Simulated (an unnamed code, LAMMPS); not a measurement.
How well does each level of theory give the electronic dielectric constant ε∞ of anatase TiO₂ (metastable phase)?

Reference value: 5.62 (measured, temperature not stated, no zero-point or thermal correction, mean; as tabulated in Gerosa et al. (2015), arXiv:1508.02174).

```json
[
 {"level (code)": "ionic model cherry1995 (shell model, LAMMPS)", "value": "2.28", "cell (Å³/atom)": "12.77", "difference (%)": "-59"},
 {"level (code)": "LDA (unnamed code)", "value": "6.67 ± 0.02", "cell (Å³/atom)": "11.02", "difference (%)": "+18.7"},
 {"level (code)": "PBE (unnamed code)", "value": "6.66 ± 0.02", "cell (Å³/atom)": "11.67", "difference (%)": "+18.5"},
 {"level (code)": "PBEsol (unnamed code)", "value": "6.66 ± 0.02", "cell (Å³/atom)": "11.31", "difference (%)": "+18.5"},
 {"level (code)": "r²SCAN (unnamed code)", "value": "6.01", "cell (Å³/atom)": "11.40", "difference (%)": "+6.9"}
]
```

Leaving aside ionic model cherry1995 (doubt noted below): Closest of the ranked levels: r²SCAN (+6.9 %). Once the reference is moved by up to 5.0 % (a margin picked here for doubts on the reference and the settings, and for temperature and zero-point motion) and values within 1.7 % count as equal, the farthest can be LDA (+18.7 %), PBEsol (+18.5 %) or PBE (+18.5 %). All 4 levels lie above the reference.

The measured value isn't corrected to a static lattice, so vibrations enter the comparison. For crystals that are not cubic the mean over three axes is given.  A ± on a computed value is a rough bar: the spread of its extrapolation, a floor set from checks against published values, or a statistical error. Ionic model cherry1995: the cell has another shape than the first-principles one, perhaps another minimum in the same group. Each level is taken at its own relaxed cell. Cutoffs differ between the levels. The unnamed code's density-functional and Hartree–Fock values are scalar-relativistic unless marked +SOC, with PAW data made under PBE.

Empirical potentials (ionic model cherry1995) are fitted to chosen data: where that held the value shown, agreement is built in, and what lay outside the fit can be far off.

Differences are worked out from the printed values.

The unnamed code is a first-principles code.
